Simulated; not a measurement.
In PBE in a plane-wave PAW code, PbO in the tetragonal phase (P4/nmm; Pb on 2c, O on 2a) relaxes to a = 4.056 Å, c = 5.598 Å. O has 4 nearest neighbours from 2.35 Å (tetrahedral). Against the elements it lies at -1.08 eV/atom, with no fitted shifts.

It is gapped at this level: 1.80 eV (indirect). HSE06 on the same cell gives 2.57 eV.

An equation-of-state fit gives a bulk modulus of 7.3 GPa.

Measured, for comparison: gap (eV) 2.03 [optical gap; temperature not stated; as given in Jiangang He, Cesare Franchini, Journal of Physics Condensed Matter (2017), arXiv:1706.08159] against 1.80 (no spin–orbit coupling); HSE06 2.57; a (Å) 3.975 [room temperature; as given in P. Canepa, P. Ugliengo, M. Alfredsson, The Journal of Physical Chemistry C (2012), arXiv:1204.2842] against 4.056; c (Å) 5.023 [room temperature; as given in P. Canepa, P. Ugliengo, M. Alfredsson, The Journal of Physical Chemistry C (2012), arXiv:1204.2842] against 5.598. The calculation is for a static lattice.

The PBE relaxation kept the symmetry of its start. The volume lies over 15 % above that of the usual cell of this phase: another minimum, or an error of the functional. A crystal of weakly bound layers computed without a dispersion correction: the cell and the soft elastic constants depend strongly on that. The references are the lowest solids computed at this level, not always the standard phases (solids in place of the gases). Scalar-relativistic: spin–orbit coupling is off unless named, which matters more the heavier the elements.

Potentials: the later of the program's two PAW sets.
